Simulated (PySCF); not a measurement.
# CH3Cl (chloromethane): PBE0/STO-6G

Aim: the vertical ionisation energy of CH3Cl (chloromethane) at PBE0/STO-6G, from 2 runs. Input form: a Python script.

The results are computed with PySCF 2.14.0.

8 further runs of the same task are left out: 8 set aside as unsound or not needed.

**The experiment to reproduce.**

From NIST CCCBDB, for the gas: vertical ionisation energy 11.29 eV.

The results are compared with them further down.

## Step 1: The structure to begin with

CH3Cl has 5 atoms, charge 0, and is taken as a singlet. As SMILES, `CCl`. The coordinates come from a PBE0-D4/def2-TZVP relaxation.

Bond lengths: C1–Cl2 1.773 Å, C1–H3 1.087 Å, C1–H4 1.088 Å, C1–H5 1.088 Å. Angles: Cl2–C1–H3 108.7°, Cl2–C1–H4 108.7°, Cl2–C1–H5 108.6°, H3–C1–H4 110.3°, H3–C1–H5 110.3°, H4–C1–H5 110.3°.

## Step 2: A single-point energy at PBE0/STO-6G

The input, calc.py:

```python
# CCl
from pyscf import gto, dft

molecule = gto.M(
    atom=[
    ('C', (-0.120900, 0.010000, 0.051300)),
    ('Cl', (1.469400, -0.290800, -0.672500)),
    ('H', (-0.284800, -0.715400, 0.844700)),
    ('H', (-0.880000, -0.097100, -0.720100)),
    ('H', (-0.133800, 1.019700, 0.455100)),
],
    spin=0,
    basis='sto-6g',
    verbose=4,
    max_memory=1860,
)

calc0 = dft.RKS(molecule)
calc0.xc = 'pbe0'
calc0.conv_tol = 1e-10
calc0.grids.level = 5
calc0.kernel()
if not calc0.converged:
    calc0 = calc0.newton().run(calc0.mo_coeff, calc0.mo_occ)

e_final = calc0.e_tot
print('E = %.10f Eh' % e_final)
```

Started as:

```
$ OMP_NUM_THREADS=1 python calc.py
```

Log:

```text
PySCF version 2.14.0

[INPUT] num. atoms = 5
[INPUT] num. electrons = 26
[INPUT] charge = 0
[INPUT] spin (= nelec alpha-beta = 2S) = 0
[INPUT] symmetry False subgroup None
[INPUT] Mole.unit = angstrom
[INPUT] Symbol           X                Y                Z      unit          X                Y                Z       unit  Magmom
[INPUT]  1 C     -0.120900000000   0.010000000000   0.051300000000 AA   -0.228467888460   0.018897261246   0.096942950190 Bohr   0.0
[INPUT]  2 Cl     1.469400000000  -0.290800000000  -0.672500000000 AA    2.776763567436  -0.549532357024  -1.270840818770 Bohr   0.0
[INPUT]  3 H     -0.284800000000  -0.715400000000   0.844700000000 AA   -0.538194000276  -1.351910069514   1.596251657420 Bohr   0.0
[INPUT]  4 H     -0.880000000000  -0.097100000000  -0.720100000000 AA   -1.662958989617  -0.183492406695  -1.360791782299 Bohr   0.0
[INPUT]  5 H     -0.133800000000   1.019700000000   0.455100000000 AA   -0.252845355467   1.926953729219   0.860014359290 Bohr   0.0

nuclear repulsion = 51.538287178025
number of shells = 11
number of NR pGTOs = 102
number of NR cGTOs = 17
basis = sto-6g
ecp = {}

******** <class 'pyscf.dft.rks.RKS'> ********
method = RKS
initial guess = minao
damping factor = 0
level_shift factor = 0
DIIS = <class 'pyscf.scf.diis.CDIIS'>
diis_start_cycle = 1
diis_space = 8
diis_damp = 0
SCF conv_tol = 1e-10
SCF conv_tol_grad = None
SCF max_cycles = 50
direct_scf = True
direct_scf_tol = 1e-13
XC library pyscf.dft.libxc version 7.0.0
    S. Lehtola, C. Steigemann, M. J.T. Oliveira, and M. A.L. Marques.,  SoftwareX 7, 1–5 (2018)
XC functionals = pbe0
radial grids:
    Treutler-Ahlrichs [JCP 102, 346 (1995); DOI:10.1063/1.469408] (M4) radial grids

becke partition: Becke, JCP 88, 2547 (1988); DOI:10.1063/1.454033
pruning grids: <function nwchem_prune>
grids dens level: 5
symmetrized grids: False
atomic radii adjust function: <function treutler_atomic_radii_adjust>
small_rho_cutoff = 0
Set gradient conv threshold to 1e-05
Initial guess from minao.
tot grids = 156648
init E= -498.010915520676
  HOMO = -0.349821198711087  LUMO = 0.0741862689782133  gap/eV = 11.53783
cycle= 1 E= -498.227815109671  delta_E= -0.217  |g|= 0.191  |ddm|= 2.46
  HOMO = -0.213509967678944  LUMO = 0.150479944259406  gap/eV = 9.90467
cycle= 2 E= -498.237163318188  delta_E= -0.00935  |g|= 0.172  |ddm|= 0.695
  HOMO = -0.240637727645122  LUMO = 0.17088841155376  gap/eV = 11.19820
cycle= 3 E= -498.247640713231  delta_E= -0.0105  |g|= 0.0156  |ddm|= 0.273
  HOMO = -0.249660528312565  LUMO = 0.163334927680812  gap/eV = 11.23818
cycle= 4 E= -498.247730231565  delta_E= -8.95e-05  |g|= 0.000776  |ddm|= 0.0272
  HOMO = -0.249543057020873  LUMO = 0.163676871258308  gap/eV = 11.24429
cycle= 5 E= -498.247730456564  delta_E= -2.25e-07  |g|= 2.64e-05  |ddm|= 0.0014
  HOMO = -0.249542066690124  LUMO = 0.163667373910734  gap/eV = 11.24400
cycle= 6 E= -498.247730456806  delta_E= -2.41e-10  |g|= 9.12e-07  |ddm|= 4.51e-05
  HOMO = -0.249540949124774  LUMO = 0.163667802831449  gap/eV = 11.24398
cycle= 7 E= -498.247730456806  delta_E= -6.82e-13  |g|= 2.8e-08  |ddm|= 1.7e-06
  HOMO = -0.249540948268429  LUMO = 0.163667793953876  gap/eV = 11.24398
Extra cycle  E= -498.247730456805  delta_E= 1.02e-12  |g|= 1.51e-08  |ddm|= 8.77e-08
converged SCF energy = -498.247730456805
E = -498.2477304568 Eh
```

It took 4.2 s on 1 thread of Arm Neoverse N1, shared host; peak memory 0.19 GiB.

## Step 3: The doublet cation at the same level

The input, input.xyz:

```xyz
5
CH3Cl
C     -0.120900     0.010000     0.051300
Cl     1.469400    -0.290800    -0.672500
H     -0.284800    -0.715400     0.844700
H     -0.880000    -0.097100    -0.720100
H     -0.133800     1.019700     0.455100
```

The input, calc.py:

```python
from pyscf import gto, dft

molecule = gto.Mole()
molecule.atom = 'input.xyz'
molecule.max_memory = 1860
molecule.charge = 1
molecule.verbose = 3
molecule.spin = 1
molecule.basis = 'sto-6g'
molecule.build()

calc0 = dft.UKS(molecule)
calc0.xc = 'pbe0'
calc0.grids.level = 5
calc0.conv_tol = 1e-10
calc0.kernel()
if not calc0.converged:
    calc0 = calc0.newton().run(calc0.mo_coeff, calc0.mo_occ)

etot = calc0.e_tot
print('E(%s) = %.9f' % ('PBE0', etot))
```

Started as:

```
$ OMP_NUM_THREADS=1 python calc.py
```

Log:

```text
WARN: HOMO -0.349821198711087 >= LUMO -0.349821198711084

converged SCF energy = -497.853447826359  <S^2> = 0.75080889  2S+1 = 2.0008087
E(PBE0) = -497.853447826
```

Run time: 9.3 s. Hardware: 1 thread of Arm Neoverse N1, shared host; peak memory 0.2 GiB.

## Step 4: Outcome

Level: PBE0/STO-6G.

| quantity | value |
| --- | --- |
| singlet CH3Cl: total energy | -498.24773 Eh |
| singlet CH3Cl: dipole moment | 2.11 D |
| singlet CH3Cl: HOMO energy | -6.79 eV |
| singlet CH3Cl: LUMO energy | 4.45 eV |
| singlet CH3Cl: HOMO–LUMO gap | 11.24 eV |
| doublet cation: total energy | -497.85345 Eh |
| doublet cation: HOMO energy (highest over α and β) | -17.19 eV |
| doublet cation: LUMO energy (lowest over α and β) | -14.49 eV |
| doublet cation: ⟨S²⟩ | 0.751 |
| vertical ionisation energy (to the doublet cation) | 10.729 eV |

In words: Removing an electron at fixed nuclei costs 10.73 eV (247 kcal/mol). The negative HOMO energy of the first species, 6.79 eV, lies 3.94 eV below that difference. The measured vertical value is 11.29 eV (NIST CCCBDB): this level is 0.56 eV (5 %) too low. In a minimal basis such a difference can be off by several eV, whatever the method.
